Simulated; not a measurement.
System: hcp Tl. Method: PBE (PAW).

Run with plane-wave cutoff 520 eV, 18×18×10 k mesh (along the axes of the cell as run), Fermi–Dirac smearing 0.05 eV, scalar-relativistic PAW data made under PBE.

Energies at three volumes about the minimum:

```json
[
 {"V (Å³/atom)": "30.790", "E − E_lowest (meV/atom)": "1.13"},
 {"V (Å³/atom)": "31.418", "E − E_lowest (meV/atom)": "0.00"},
 {"V (Å³/atom)": "32.047", "E − E_lowest (meV/atom)": "0.94"}
]
```

Q: Fit a parabola by hand: where is the minimum, and what is the bulk modulus?

A: Slopes: (0.00 − 1.13)/(31.418 − 30.790) = -1.799 and (0.94 − 0.00)/(32.047 − 31.418) = 1.494 meV/Å³. Curvature E″ = 2 × (1.494 − (-1.799))/(32.047 − 30.790) = 5.239 meV/Å⁶. From the middle of the first interval, the slope vanishes at V0 = 31.1040 − (-1.799)/5.239 = 31.447 Å³/atom. B = V0 E″ = 31.447 × 5.239 meV/Å³ × 0.1602 GPa per meV/Å³ = 26.4 GPa. The full Birch–Murnaghan fit to all volumes gives V0 = 31.433 Å³/atom and B0 = 26.2 GPa.

Shape and atoms are relaxed at each volume.

Measured, for comparison: bulk modulus 37.4 GPa, equilibrium volume per atom 27.99 Å³/atom (copied from a table, unchecked, extrapolated to 0 K and zero-point effects removed; as tabulated in Lejaeghere et al. (2013), arXiv:1204.2733). Computed less measured: bulk modulus not scored (unchecked), equilibrium volume per atom not scored (unchecked).

Note: the computed volume is over a tenth larger than the measured one for the same hcp phase. PBE overestimates the volume of thallium.
